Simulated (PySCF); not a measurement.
**UB3LYP/STO-6G run of CH2O (SMILES [CH2][O])**

What is the energy change on altering one bond length of CH2O at UB3LYP/STO-6G? 

The results are computed with PySCF 2.14.0.

8 further runs of the same task are left out: 8 set aside as unsound or not needed.

## Step 1: The structure to begin with

CH2O: 4 atoms, total charge 0, spin state triplet. SMILES: `[CH2][O]`. The coordinates come from a GFN2-xTB relaxation.

Bond lengths: C1–O2 1.274 Å, C1–H3 1.103 Å, C1–H4 1.103 Å. Angles: O2–C1–H3 116.8°, O2–C1–H4 116.8°, H3–C1–H4 107.0°.

## Step 2: A single-point energy at UB3LYP/STO-6G

The input, calc.py:

```python
from pyscf import gto, dft

mol = gto.M(
    atom='''
C      0.101214    -0.062323    -0.409107
O      1.835189     1.272731     0.595642
H     -1.798981     0.788356    -0.510736
H     -0.137421    -1.998763     0.324201
''',
    unit='bohr',
    basis='sto-6g',
    spin=2,
    max_memory=1860,
    verbose=3,
)

ks = dft.UKS(mol)
ks.xc = 'b3lyp'
ks.grids.level = 5
ks.conv_tol = 1e-10
ks.kernel()
if not ks.converged:
    ks = ks.newton().run(ks.mo_coeff, ks.mo_occ)

e_final = ks.e_tot
print('Final energy', e_final)
```

The run is started by

```sh
OMP_NUM_THREADS=1 python calc.py
```

Standard output:

```text
WARN: HOMO -0.0713422540322357 >= LUMO -0.255341484802229

converged SCF energy = -113.961085290192  <S^2> = 2.0011081  2S+1 = 3.0007386
Final energy -113.96108529019166
```

Wall time 3.3 s (1 thread of Arm Neoverse V1, shared host); peak memory 0.18 GiB.

## Step 3: The distorted shape, same level

The input, job.py:

```python
from pyscf import gto, dft

mol = gto.M(
    atom='''
C      0.254649    -0.123004    -0.205735
O      1.172229     0.583476     0.325955
H     -0.951980     0.417180    -0.270270
H      0.128369    -1.147724     0.182315
''',
    basis='sto-6g',
    verbose=4,
    max_memory=1860,
    spin=2,
)

mf = dft.UKS(mol, xc='b3lyp')
mf.grids.level = 5
mf.conv_tol = 1e-10
mf.kernel()
if not mf.converged:
    mf = mf.newton().run(mf.mo_coeff, mf.mo_occ)

energy = mf.e_tot
print('Final energy', energy)
```

The run is started by

```sh
OMP_NUM_THREADS=1 python job.py
```

Standard output:

```text
PySCF version 2.14.0

[INPUT] num. atoms = 4
[INPUT] num. electrons = 16
[INPUT] charge = 0
[INPUT] spin (= nelec alpha-beta = 2S) = 2
[INPUT] symmetry False subgroup None
[INPUT] Mole.unit = angstrom
[INPUT] Symbol           X                Y                Z      unit          X                Y                Z       unit  Magmom
[INPUT]  1 C      0.254649000000  -0.123004000000  -0.205735000000 AA    0.481216867894  -0.232443872226  -0.388782804237 Bohr   0.0
[INPUT]  2 O      1.172229000000   0.583476000000   0.325955000000 AA    2.215191765273   1.102609840257   0.615965678933 Bohr   0.0
[INPUT]  3 H     -0.951980000000   0.417180000000  -0.270270000000 AA   -1.798981476063   0.788355944646  -0.510736279686 Bohr   0.0
[INPUT]  4 H      0.128369000000  -1.147724000000   0.182315000000 AA    0.242582252884  -2.168884026590   0.344525418400 Bohr   0.0

nuclear repulsion = 29.4837570396939
number of shells = 8
number of NR pGTOs = 72
number of NR cGTOs = 12
basis = sto-6g
ecp = {}

******** <class 'pyscf.dft.uks.UKS'> ********
method = UKS
initial guess = minao
damping factor = 0
level_shift factor = 0
DIIS = <class 'pyscf.scf.diis.CDIIS'>
diis_start_cycle = 1
diis_space = 8
diis_damp = 0
SCF conv_tol = 1e-10
SCF conv_tol_grad = None
SCF max_cycles = 50
direct_scf = True
direct_scf_tol = 1e-13
number electrons alpha = 9  beta = 7
XC library pyscf.dft.libxc version 7.0.0
    S. Lehtola, C. Steigemann, M. J.T. Oliveira, and M. A.L. Marques.,  SoftwareX 7, 1–5 (2018)
XC functionals = b3lyp
    P. J. Stephens, F. J. Devlin, C. F. Chabalowski, and M. J. Frisch.,  J. Phys. Chem. 98, 11623 (1994)
radial grids:
    Treutler-Ahlrichs [JCP 102, 346 (1995); DOI:10.1063/1.469408] (M4) radial grids

becke partition: Becke, JCP 88, 2547 (1988); DOI:10.1063/1.454033
pruning grids: <function nwchem_prune>
grids dens level: 5
symmetrized grids: False
atomic radii adjust function: <function treutler_atomic_radii_adjust>
small_rho_cutoff = 0
Set gradient conv threshold to 1e-05
tot grids = 133040
init E= -114.041099894386
[... the frontier-level lines of each cycle are left out ...]


cycle= 1 E= -113.851201190679  delta_E= 0.19  |g|= 0.311  |ddm|= 1.86
cycle= 2 E= -113.685617004724  delta_E= 0.166  |g|= 0.63  |ddm|= 1.15
cycle= 3 E= -113.93749278926  delta_E= -0.252  |g|= 0.0607  |ddm|= 0.754
cycle= 4 E= -113.940733193582  delta_E= -0.00324  |g|= 0.0207  |ddm|= 0.13
cycle= 5 E= -113.941115831025  delta_E= -0.000383  |g|= 0.00404  |ddm|= 0.035
cycle= 6 E= -113.94114978996  delta_E= -3.4e-05  |g|= 0.000993  |ddm|= 0.0155
cycle= 7 E= -113.941152135645  delta_E= -2.35e-06  |g|= 0.000292  |ddm|= 0.0036
cycle= 8 E= -113.941152361128  delta_E= -2.25e-07  |g|= 0.000115  |ddm|= 0.00137
cycle= 9 E= -113.941152375355  delta_E= -1.42e-08  |g|= 1.03e-05  |ddm|= 0.000321
cycle= 10 E= -113.941152375592  delta_E= -2.36e-10  |g|= 1.8e-06  |ddm|= 4.2e-05
cycle= 11 E= -113.9411523756  delta_E= -8.36e-12  |g|= 5.71e-07  |ddm|= 8e-06
Extra cycle  E= -113.9411523756  delta_E= -4.55e-13  |g|= 6e-07  |ddm|= 2.06e-06
converged SCF energy = -113.9411523756  <S^2> = 2.0029373  2S+1 = 3.0019575
Final energy -113.94115237560047
```

Wall time 3.6 s (1 thread of Arm Neoverse V1, shared host); peak memory 0.17 GiB.

## Step 4: Outcome

At UB3LYP/STO-6G:

| quantity | value |
| --- | --- |
| first shape: total energy | -113.96109 Eh |
| first shape: dipole moment | 0.90 D |
| first shape: HOMO energy (highest over α and β) | -2.48 eV |
| first shape: LUMO energy (lowest over α and β) | -1.32 eV |
| first shape: ⟨S²⟩ | 2.001 |
| distorted shape: total energy | -113.94115 Eh |
| distorted shape: dipole moment | 0.95 D |
| distorted shape: HOMO energy (highest over α and β) | -2.41 eV |
| distorted shape: LUMO energy (lowest over α and β) | -1.45 eV |
| distorted shape: ⟨S²⟩ | 2.003 |
| energy change with the C1–H3 bond stretched from 1.103 to 1.324 Å | 0.542 eV |

With the C1–H3 bond stretched from 1.103 to 1.324 Å the energy rises by 0.54 eV (52.3 kJ/mol). The first shape isn't relaxed at this level, so the change isn't measured from a minimum. The minimal basis adds a large error of its own. Mulliken charges (first shape) run from -0.13 on C1 to +0.09 on H3. Mulliken charges (distorted shape) run from -0.09 on C1 to +0.09 on H4.
